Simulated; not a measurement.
# SiNH (triplet): wB97M-V, B2PLYP over a scan of the distance Si1–N2, 6-31G

How well do these functionals follow the top wave-function level for SiNH (triplet) over a scan of the distance Si1–N2?

The runs use an electronic-structure code, Gaussian basis; 6-31G, all electrons in the functionals, frozen cores in the correlation of double hybrids and RPA.

The runs, in order: wB97M-V, B2PLYP, at 1.391 Å; 1.547 Å; 1.701 Å; 1.882 Å; 2.050 Å; 2.333 Å; 2.693 Å; 3.092 Å; 3.706 Å; 4.575 Å; 5.696 Å.

7 further runs of the same task are left out: 2 for a known fault of the program, 5 that didn't finish. Runs told in other sessions of the task aren't counted.

### Step 1. The system

The geometry derives from a PBE0/def2-TZVP stationary point (not a proven minimum). One bond is set to the value named and the two fragments are kept rigid.

3 atoms, charge 0, spin multiplicity 3.

Atoms are counted from 1 here; the program's logs count them from 0.

Bond lengths: Si1–N2 1.701 Å, N2–H3 1.020 Å. Angles: Si1–N2–H3 125.4°.

No dispersion term is added; wB97M-V holds VV10 nonlocal correlation.

The geometry shown and the zero of energy belong to the point 1.701 Å. The yardstick, FCI, and other wave-function levels (R restricted, U unrestricted, valence and pair active spaces) come from earlier runs.

### Step 2. wB97M-V, 1.391 Å

in.yaml reads:

```yaml
crystal:
  periodic: [false, false, false]
  atoms:
    - {symbol: Si, position_ang: [0.000000, 0.023631, 0.498221]}
    - {symbol: N, position_ang: [0.000000, -0.096354, -0.887594]}
    - {symbol: H, position_ang: [0.000000, 0.680522, -1.548224]}
basis:
  gaussian: {orbitals: 6-31G}
magnetization: {spin_polarized: true, initial_magnetization: 2}
hamiltonian: {xc: {name: wB97M-V}}
output: {orbitals: {seedname: orbitals}}
```

Run with:

```bash
> dft run in.yaml --threads 1 --pin off --events-out ev --progress --plain --max-ram 4096MiB --backend cpu
```

The log of the run (excerpt; [...] marks lines left out):

```text
Functional definition: wB97M-V
  name "wB97M-V"
  cite "Mardirossian & Head-Gordon, J. Chem. Phys. 144, 214110 (2016) doi:10.1063/1.4952647"
  cite "Becke, J. Chem. Phys. 107, 8554 (1997) doi:10.1063/1.475007"
  cite "Vydrov & Van Voorhis, J. Chem. Phys. 133, 244103 (2010) doi:10.1063/1.3521275"
  # Of w^i u^j: cxij and so on, Table III.
[...]
  gx(w, u) = 1 - cx + cx01*u + cx10*w
  gss(w, u) = css00 + css04*u^4 + css10*w + css20*w^2 + css43*w^4*u^3
  gos(w, u) = cos00 + cos10*w + (cos20 + cos21*u)*w^2 + (cos60 + cos61*u)*w^6
[...]
      + integral(e_c_pw_mod_opposite_spin*gos(b97_w_opposite, b97_u_opposite)) + vv10(b, c)
307 factors; integrals over basis functions are off by at most 2.3e-4 eV
116 factors; integrals over basis functions are off by at most 4.3e-6 eV
[...]
mean field -9373.97220562 eV, -344.4871246499 hartree, gradient 3.5e-5 eV, S^2 2.002779; 4 other end points of the search recorded, 0 dependent functions left out
reference -9373.97223347 eV, -344.4871256734 hartree; 12, 10 occupied and 12, 14 virtual orbitals, 307 factors
Total energy: -9373.97223347 eV, -344.4871256734 hartree
```

Run time: 2.6 s. Hardware: 1 thread of AMD EPYC 7R13, shared host.

From the report: ⟨S²⟩ of the determinant 2.003 (pure triplet: 2.00).

### Step 3. wB97M-V, 1.547 Å

in.yaml reads:

```yaml
crystal:
  periodic: [false, false, false]
  atoms:
    - {symbol: Si, position_ang: [0.000000, 0.028318, 0.552364]}
    - {symbol: N, position_ang: [0.000000, -0.105123, -0.988870]}
    - {symbol: H, position_ang: [0.000000, 0.671753, -1.649500]}
basis:
  gaussian: {orbitals: 6-31G}
magnetization: {spin_polarized: true, initial_magnetization: 2}
hamiltonian: {xc: {name: wB97M-V}}
output: {orbitals: {seedname: orbitals}}
```

Same command.

The log of the run (excerpt; [...] marks lines left out):

```text
Functional definition: wB97M-V
  name "wB97M-V"
  cite "Mardirossian & Head-Gordon, J. Chem. Phys. 144, 214110 (2016) doi:10.1063/1.4952647"
  cite "Becke, J. Chem. Phys. 107, 8554 (1997) doi:10.1063/1.475007"
  cite "Vydrov & Van Voorhis, J. Chem. Phys. 133, 244103 (2010) doi:10.1063/1.3521275"
  # Of w^i u^j: cxij and so on, Table III.
[...]
  gx(w, u) = 1 - cx + cx01*u + cx10*w
  gss(w, u) = css00 + css04*u^4 + css10*w + css20*w^2 + css43*w^4*u^3
  gos(w, u) = cos00 + cos10*w + (cos20 + cos21*u)*w^2 + (cos60 + cos61*u)*w^6
[...]
      + integral(e_c_pw_mod_opposite_spin*gos(b97_w_opposite, b97_u_opposite)) + vv10(b, c)
305 factors; integrals over basis functions are off by at most 2.5e-4 eV
116 factors; integrals over basis functions are off by at most 4.9e-6 eV
[...]
mean field -9376.29667784 eV, -344.5725474286 hartree, gradient 1.7e-5 eV, S^2 2.002535; 4 other end points of the search recorded, 0 dependent functions left out
reference -9376.29670563 eV, -344.5725484497 hartree; 12, 10 occupied and 12, 14 virtual orbitals, 305 factors
Total energy: -9376.29670563 eV, -344.5725484497 hartree
```

Wall time 3.4 s (1 thread of AMD EPYC 7R13, shared host).

From the report: ⟨S²⟩ of the determinant 2.003 (pure triplet: 2.00).

### Step 4. wB97M-V, 1.701 Å

in.yaml reads:

```yaml
crystal:
  periodic: [false, false, false]
  atoms:
    - {symbol: Si, position_ang: [0.000000, 0.032951, 0.605869]}
    - {symbol: N, position_ang: [0.000000, -0.113788, -1.088955]}
    - {symbol: H, position_ang: [0.000000, 0.663088, -1.749585]}
basis:
  gaussian: {orbitals: 6-31G}
magnetization: {spin_polarized: true, initial_magnetization: 2}
hamiltonian: {xc: {name: wB97M-V}}
output: {orbitals: {seedname: orbitals}}
```

Same command.

The log of the run (excerpt; [...] marks lines left out):

```text
Functional definition: wB97M-V
  name "wB97M-V"
  cite "Mardirossian & Head-Gordon, J. Chem. Phys. 144, 214110 (2016) doi:10.1063/1.4952647"
  cite "Becke, J. Chem. Phys. 107, 8554 (1997) doi:10.1063/1.475007"
  cite "Vydrov & Van Voorhis, J. Chem. Phys. 133, 244103 (2010) doi:10.1063/1.3521275"
  # Of w^i u^j: cxij and so on, Table III.
[...]
  gx(w, u) = 1 - cx + cx01*u + cx10*w
  gss(w, u) = css00 + css04*u^4 + css10*w + css20*w^2 + css43*w^4*u^3
  gos(w, u) = cos00 + cos10*w + (cos20 + cos21*u)*w^2 + (cos60 + cos61*u)*w^6
[...]
      + integral(e_c_pw_mod_opposite_spin*gos(b97_w_opposite, b97_u_opposite)) + vv10(b, c)
304 factors; integrals over basis functions are off by at most 2.5e-4 eV
116 factors; integrals over basis functions are off by at most 4.3e-6 eV
[...]
mean field -9377.12738661 eV, -344.6030754127 hartree, gradient 3.2e-6 eV, S^2 2.003078; 2 other end points of the search recorded, 0 dependent functions left out
reference -9377.12741444 eV, -344.6030764353 hartree; 12, 10 occupied and 12, 14 virtual orbitals, 304 factors
Total energy: -9377.12741444 eV, -344.6030764353 hartree
```

Run time: 3.3 s. Hardware: 1 thread of AMD EPYC 7R13, shared host.

From the report: ⟨S²⟩ of the determinant 2.003 (pure triplet: 2.00).

### Step 5. wB97M-V, 1.882 Å

in.yaml reads:

```yaml
crystal:
  periodic: [false, false, false]
  atoms:
    - {symbol: Si, position_ang: [0.000000, 0.038385, 0.668631]}
    - {symbol: N, position_ang: [0.000000, -0.123953, -1.206354]}
    - {symbol: H, position_ang: [0.000000, 0.652923, -1.866984]}
basis:
  gaussian: {orbitals: 6-31G}
magnetization: {spin_polarized: true, initial_magnetization: 2}
hamiltonian: {xc: {name: wB97M-V}}
output: {forces: true, orbitals: {seedname: orbitals}}
```

The command is unchanged.

The log of the run (excerpt; [...] marks lines left out):

```text
Functional definition: wB97M-V
  name "wB97M-V"
  cite "Mardirossian & Head-Gordon, J. Chem. Phys. 144, 214110 (2016) doi:10.1063/1.4952647"
  cite "Becke, J. Chem. Phys. 107, 8554 (1997) doi:10.1063/1.475007"
  cite "Vydrov & Van Voorhis, J. Chem. Phys. 133, 244103 (2010) doi:10.1063/1.3521275"
  # Of w^i u^j: cxij and so on, Table III.
[...]
  gx(w, u) = 1 - cx + cx01*u + cx10*w
  gss(w, u) = css00 + css04*u^4 + css10*w + css20*w^2 + css43*w^4*u^3
  gos(w, u) = cos00 + cos10*w + (cos20 + cos21*u)*w^2 + (cos60 + cos61*u)*w^6
[...]
      + integral(e_c_pw_mod_opposite_spin*gos(b97_w_opposite, b97_u_opposite)) + vv10(b, c)
304 factors; integrals over basis functions are off by at most 2.6e-4 eV
116 factors; integrals over basis functions are off by at most 4.9e-6 eV
[...]
mean field -9377.18812551 eV, -344.6053075261 hartree, gradient 3.9e-6 eV, S^2 2.005903; 6 other end points of the search recorded, 0 dependent functions left out
[...]
reference -9377.18815330 eV, -344.6053085474 hartree; 12, 10 occupied and 12, 14 virtual orbitals, 304 factors
Total energy: -9377.18815330 eV, -344.6053085474 hartree
Atom 0 at     0.000000     0.038385     0.668631 Å, force     0.000000    -0.164582    -0.880669 eV/Å
Atom 1 at     0.000000    -0.123953    -1.206354 Å, force     0.000001    -0.055788     1.281257 eV/Å
Atom 2 at     0.000000     0.652923    -1.866984 Å, force    -0.000001     0.220370    -0.400588 eV/Å
Dipole moment:    -0.128476     0.279830    -0.054057 e Å
```

It took 7 s on 1 thread of AMD EPYC 7R13, shared host.

From the report: ⟨S²⟩ of the determinant 2.006 (pure triplet: 2.00).

From 1.701 Å: -1.4 kcal/mol.

### Step 6. wB97M-V, 2.050 Å

in.yaml reads:

```yaml
crystal:
  periodic: [false, false, false]
  atoms:
    - {symbol: Si, position_ang: [0.000000, 0.043433, 0.726939]}
    - {symbol: N, position_ang: [0.000000, -0.133396, -1.315420]}
    - {symbol: H, position_ang: [0.000000, 0.643480, -1.976050]}
basis:
  gaussian: {orbitals: 6-31G}
magnetization: {spin_polarized: true, initial_magnetization: 2}
hamiltonian: {xc: {name: wB97M-V}}
output: {forces: true, orbitals: {seedname: orbitals}}
```

Launched as before.

The log of the run (excerpt; [...] marks lines left out):

```text
Functional definition: wB97M-V
  name "wB97M-V"
  cite "Mardirossian & Head-Gordon, J. Chem. Phys. 144, 214110 (2016) doi:10.1063/1.4952647"
  cite "Becke, J. Chem. Phys. 107, 8554 (1997) doi:10.1063/1.475007"
  cite "Vydrov & Van Voorhis, J. Chem. Phys. 133, 244103 (2010) doi:10.1063/1.3521275"
  # Of w^i u^j: cxij and so on, Table III.
[...]
  gx(w, u) = 1 - cx + cx01*u + cx10*w
  gss(w, u) = css00 + css04*u^4 + css10*w + css20*w^2 + css43*w^4*u^3
  gos(w, u) = cos00 + cos10*w + (cos20 + cos21*u)*w^2 + (cos60 + cos61*u)*w^6
[...]
      + integral(e_c_pw_mod_opposite_spin*gos(b97_w_opposite, b97_u_opposite)) + vv10(b, c)
304 factors; integrals over basis functions are off by at most 2.7e-4 eV
116 factors; integrals over basis functions are off by at most 3.5e-6 eV
[...]
mean field -9376.89978128 eV, -344.5947110710 hartree, gradient 3.6e-6 eV, S^2 2.006027; 6 other end points of the search recorded, 0 dependent functions left out
[...]
reference -9376.89980885 eV, -344.5947120841 hartree; 12, 10 occupied and 12, 14 virtual orbitals, 304 factors
Total energy: -9376.89980885 eV, -344.5947120841 hartree
Atom 0 at     0.000000     0.043433     0.726939 Å, force     0.000000    -0.111879    -2.401961 eV/Å
Atom 1 at     0.000000    -0.133396    -1.315420 Å, force    -0.000002    -0.466013     2.640779 eV/Å
Atom 2 at     0.000000     0.643480    -1.976050 Å, force     0.000002     0.577892    -0.238818 eV/Å
Dipole moment:     0.073380     0.346705     0.089728 e Å
```

It took 7.5 s on 1 thread of AMD EPYC 7R13, shared host.

From the report: ⟨S²⟩ of the determinant 2.006 (pure triplet: 2.00).

From 1.701 Å: +5.2 kcal/mol.

### Step 7. wB97M-V, 2.333 Å

in.yaml reads:

```yaml
crystal:
  periodic: [false, false, false]
  atoms:
    - {symbol: Si, position_ang: [0.000000, 0.051937, 0.825159]}
    - {symbol: N, position_ang: [0.000000, -0.149303, -1.499145]}
    - {symbol: H, position_ang: [0.000000, 0.627573, -2.159775]}
basis:
  gaussian: {orbitals: 6-31G}
magnetization: {spin_polarized: true, initial_magnetization: 2}
hamiltonian: {xc: {name: wB97M-V}}
output: {orbitals: {seedname: orbitals}}
```

Same command.

The log of the run (excerpt; [...] marks lines left out):

```text
Functional definition: wB97M-V
  name "wB97M-V"
  cite "Mardirossian & Head-Gordon, J. Chem. Phys. 144, 214110 (2016) doi:10.1063/1.4952647"
  cite "Becke, J. Chem. Phys. 107, 8554 (1997) doi:10.1063/1.475007"
  cite "Vydrov & Van Voorhis, J. Chem. Phys. 133, 244103 (2010) doi:10.1063/1.3521275"
  # Of w^i u^j: cxij and so on, Table III.
[...]
  gx(w, u) = 1 - cx + cx01*u + cx10*w
  gss(w, u) = css00 + css04*u^4 + css10*w + css20*w^2 + css43*w^4*u^3
  gos(w, u) = cos00 + cos10*w + (cos20 + cos21*u)*w^2 + (cos60 + cos61*u)*w^6
[...]
      + integral(e_c_pw_mod_opposite_spin*gos(b97_w_opposite, b97_u_opposite)) + vv10(b, c)
304 factors; integrals over basis functions are off by at most 2.8e-4 eV
116 factors; integrals over basis functions are off by at most 4.3e-6 eV
[...]
mean field -9376.07175281 eV, -344.5642815861 hartree, gradient 4.8e-6 eV, S^2 2.018746; 8 other end points of the search recorded, 0 dependent functions left out
reference -9376.07178039 eV, -344.5642825994 hartree; 12, 10 occupied and 12, 14 virtual orbitals, 304 factors
Total energy: -9376.07178039 eV, -344.5642825994 hartree
```

Wall time 7.5 s (1 thread of AMD EPYC 7R13, shared host).

From the report: ⟨S²⟩ of the determinant 2.019 (pure triplet: 2.00).

From 1.701 Å: +24.3 kcal/mol.

### Step 8. wB97M-V, 2.693 Å

in.yaml reads:

```yaml
crystal:
  periodic: [false, false, false]
  atoms:
    - {symbol: Si, position_ang: [0.000000, -0.104097, 2.008852]}
    - {symbol: N, position_ang: [0.000000, -0.336390, -0.674111]}
    - {symbol: H, position_ang: [0.000000, 0.440486, -1.334741]}
basis:
  gaussian: {orbitals: 6-31G}
magnetization: {spin_polarized: true, initial_magnetization: 2}
hamiltonian: {xc: {name: wB97M-V}}
output: {forces: true, orbitals: {seedname: orbitals}}
```

Launched as before.

The log of the run (excerpt; [...] marks lines left out):

```text
Functional definition: wB97M-V
  name "wB97M-V"
  cite "Mardirossian & Head-Gordon, J. Chem. Phys. 144, 214110 (2016) doi:10.1063/1.4952647"
  cite "Becke, J. Chem. Phys. 107, 8554 (1997) doi:10.1063/1.475007"
  cite "Vydrov & Van Voorhis, J. Chem. Phys. 133, 244103 (2010) doi:10.1063/1.3521275"
  # Of w^i u^j: cxij and so on, Table III.
[...]
  gx(w, u) = 1 - cx + cx01*u + cx10*w
  gss(w, u) = css00 + css04*u^4 + css10*w + css20*w^2 + css43*w^4*u^3
  gos(w, u) = cos00 + cos10*w + (cos20 + cos21*u)*w^2 + (cos60 + cos61*u)*w^6
[...]
      + integral(e_c_pw_mod_opposite_spin*gos(b97_w_opposite, b97_u_opposite)) + vv10(b, c)
304 factors; integrals over basis functions are off by at most 2.9e-4 eV
116 factors; integrals over basis functions are off by at most 4.0e-6 eV
[...]
mean field -9375.11037067 eV, -344.5289514441 hartree, gradient 2.0e-8 eV, S^2 2.460765; 9 other end points of the search recorded, 0 dependent functions left out
[...]
reference -9375.11039857 eV, -344.5289524695 hartree; 12, 10 occupied and 12, 14 virtual orbitals, 304 factors
Total energy: -9375.11039857 eV, -344.5289524695 hartree
Atom 0 at     0.000000    -0.104097     2.008852 Å, force     0.000000    -0.016019    -1.869392 eV/Å
Atom 1 at     0.000000    -0.336390    -0.674111 Å, force    -0.000000    -1.072529     2.291417 eV/Å
Atom 2 at     0.000000     0.440486    -1.334741 Å, force     0.000000     1.088548    -0.422024 eV/Å
Dipole moment:    -0.000000     0.323144     0.162181 e Å
```

Run time: 16 s. Hardware: 1 thread of AMD EPYC 7R13, shared host.

From the report: ⟨S²⟩ of the determinant 2.461 (pure triplet: 2.00).

From 1.701 Å: +46.5 kcal/mol.

### Step 9. wB97M-V, 3.092 Å

in.yaml reads:

```yaml
crystal:
  periodic: [false, false, false]
  atoms:
    - {symbol: Si, position_ang: [0.000000, -0.081152, 2.273860]}
    - {symbol: N, position_ang: [0.000000, -0.347862, -0.806615]}
    - {symbol: H, position_ang: [0.000000, 0.429014, -1.467245]}
basis:
  gaussian: {orbitals: 6-31G}
magnetization: {spin_polarized: true, initial_magnetization: 2}
hamiltonian: {xc: {name: wB97M-V}}
output: {orbitals: {seedname: orbitals}}
```

Launched as before.

The log of the run (excerpt; [...] marks lines left out):

```text
Functional definition: wB97M-V
  name "wB97M-V"
  cite "Mardirossian & Head-Gordon, J. Chem. Phys. 144, 214110 (2016) doi:10.1063/1.4952647"
  cite "Becke, J. Chem. Phys. 107, 8554 (1997) doi:10.1063/1.475007"
  cite "Vydrov & Van Voorhis, J. Chem. Phys. 133, 244103 (2010) doi:10.1063/1.3521275"
  # Of w^i u^j: cxij and so on, Table III.
[...]
  gx(w, u) = 1 - cx + cx01*u + cx10*w
  gss(w, u) = css00 + css04*u^4 + css10*w + css20*w^2 + css43*w^4*u^3
  gos(w, u) = cos00 + cos10*w + (cos20 + cos21*u)*w^2 + (cos60 + cos61*u)*w^6
[...]
      + integral(e_c_pw_mod_opposite_spin*gos(b97_w_opposite, b97_u_opposite)) + vv10(b, c)
304 factors; integrals over basis functions are off by at most 3.0e-4 eV
116 factors; integrals over basis functions are off by at most 5.3e-6 eV
[...]
mean field -9374.64176093 eV, -344.5117303539 hartree, gradient 3.2e-6 eV, S^2 2.844376; 14 other end points of the search recorded, 0 dependent functions left out
reference -9374.64178940 eV, -344.5117314000 hartree; 12, 10 occupied and 12, 14 virtual orbitals, 304 factors
Total energy: -9374.64178940 eV, -344.5117314000 hartree
```

Wall time 17 s (1 thread of AMD EPYC 7R13, shared host).

From the report: ⟨S²⟩ of the determinant 2.844 (pure triplet: 2.00). The determinant of wB97M-V (⟨S²⟩ 2.84) is far from a pure spin state, so its energy mixes those of several spin states; that is harmless only where they are near-degenerate.

From 1.701 Å: +57.3 kcal/mol.

### Step 10. wB97M-V, 3.706 Å

in.yaml reads:

```yaml
crystal:
  periodic: [false, false, false]
  atoms:
    - {symbol: Si, position_ang: [0.000000, -0.045844, 2.681668]}
    - {symbol: N, position_ang: [0.000000, -0.365516, -1.010519]}
    - {symbol: H, position_ang: [0.000000, 0.411360, -1.671149]}
basis:
  gaussian: {orbitals: 6-31G}
magnetization: {spin_polarized: true, initial_magnetization: 2}
hamiltonian: {xc: {name: wB97M-V}}
output: {forces: true, orbitals: {seedname: orbitals}}
```

Same command.

The log of the run (excerpt; [...] marks lines left out):

```text
Functional definition: wB97M-V
  name "wB97M-V"
  cite "Mardirossian & Head-Gordon, J. Chem. Phys. 144, 214110 (2016) doi:10.1063/1.4952647"
  cite "Becke, J. Chem. Phys. 107, 8554 (1997) doi:10.1063/1.475007"
  cite "Vydrov & Van Voorhis, J. Chem. Phys. 133, 244103 (2010) doi:10.1063/1.3521275"
  # Of w^i u^j: cxij and so on, Table III.
[...]
  gx(w, u) = 1 - cx + cx01*u + cx10*w
  gss(w, u) = css00 + css04*u^4 + css10*w + css20*w^2 + css43*w^4*u^3
  gos(w, u) = cos00 + cos10*w + (cos20 + cos21*u)*w^2 + (cos60 + cos61*u)*w^6
[...]
      + integral(e_c_pw_mod_opposite_spin*gos(b97_w_opposite, b97_u_opposite)) + vv10(b, c)
304 factors; integrals over basis functions are off by at most 3.2e-4 eV
116 factors; integrals over basis functions are off by at most 4.0e-6 eV
[...]
mean field -9374.40363348 eV, -344.5029793313 hartree, gradient 1.8e-9 eV, S^2 2.983788; 13 other end points of the search recorded, 0 dependent functions left out
[...]
reference -9374.40366268 eV, -344.5029804045 hartree; 12, 10 occupied and 12, 14 virtual orbitals, 304 factors
Total energy: -9374.40366268 eV, -344.5029804045 hartree
Atom 0 at     0.000000    -0.045844     2.681668 Å, force     0.000000    -0.013506    -0.201865 eV/Å
Atom 1 at     0.000000    -0.365516    -1.010519 Å, force    -0.000000    -1.019737     1.061623 eV/Å
Atom 2 at     0.000000     0.411360    -1.671149 Å, force     0.000000     1.033242    -0.859757 eV/Å
Dipole moment:     0.000000     0.278214    -0.266602 e Å
```

Wall time 23 s (1 thread of AMD EPYC 7R13, shared host).

From the report: ⟨S²⟩ of the determinant 2.984 (pure triplet: 2.00). The determinant of wB97M-V (⟨S²⟩ 2.98) is far from a pure spin state, so its energy mixes those of several spin states; that is harmless only where they are near-degenerate.

From 1.701 Å: +62.8 kcal/mol.

### Step 11. wB97M-V, 4.575 Å

in.yaml reads:

```yaml
crystal:
  periodic: [false, false, false]
  atoms:
    - {symbol: Si, position_ang: [0.000000, 0.004128, 3.258842]}
    - {symbol: N, position_ang: [0.000000, -0.390502, -1.299106]}
    - {symbol: H, position_ang: [0.000000, 0.386374, -1.959736]}
basis:
  gaussian: {orbitals: 6-31G}
magnetization: {spin_polarized: true, initial_magnetization: 2}
hamiltonian: {xc: {name: wB97M-V}}
output: {forces: true, orbitals: {seedname: orbitals}}
```

The command is unchanged.

The log of the run (excerpt; [...] marks lines left out):

```text
Functional definition: wB97M-V
  name "wB97M-V"
  cite "Mardirossian & Head-Gordon, J. Chem. Phys. 144, 214110 (2016) doi:10.1063/1.4952647"
  cite "Becke, J. Chem. Phys. 107, 8554 (1997) doi:10.1063/1.475007"
  cite "Vydrov & Van Voorhis, J. Chem. Phys. 133, 244103 (2010) doi:10.1063/1.3521275"
  # Of w^i u^j: cxij and so on, Table III.
[...]
  gx(w, u) = 1 - cx + cx01*u + cx10*w
  gss(w, u) = css00 + css04*u^4 + css10*w + css20*w^2 + css43*w^4*u^3
  gos(w, u) = cos00 + cos10*w + (cos20 + cos21*u)*w^2 + (cos60 + cos61*u)*w^6
[...]
      + integral(e_c_pw_mod_opposite_spin*gos(b97_w_opposite, b97_u_opposite)) + vv10(b, c)
304 factors; integrals over basis functions are off by at most 3.2e-4 eV
116 factors; integrals over basis functions are off by at most 4.4e-6 eV
[...]
mean field -9374.30859669 eV, -344.4994867938 hartree, gradient 1.6e-10 eV, S^2 3.003648; 15 other end points of the search recorded, 0 dependent functions left out
[...]
reference -9374.30862776 eV, -344.4994879354 hartree; 12, 10 occupied and 12, 14 virtual orbitals, 304 factors
Total energy: -9374.30862776 eV, -344.4994879354 hartree
Atom 0 at     0.000000     0.004128     3.258842 Å, force     0.000000    -0.007192    -0.054986 eV/Å
Atom 1 at     0.000000    -0.390502    -1.299106 Å, force    -0.000000    -1.050635     0.968794 eV/Å
Atom 2 at     0.000000     0.386374    -1.959736 Å, force     0.000000     1.057827    -0.913807 eV/Å
Dipole moment:    -0.000000     0.282314    -0.267138 e Å
```

It took 33 s on 1 thread of AMD EPYC 7R13, shared host.

From the report: ⟨S²⟩ of the determinant 3.004 (pure triplet: 2.00). The determinant of wB97M-V (⟨S²⟩ 3.00) is far from a pure spin state, so its energy mixes those of several spin states; that is harmless only where they are near-degenerate.

From 1.701 Å: +65.0 kcal/mol.

[end of part 1 of 2]
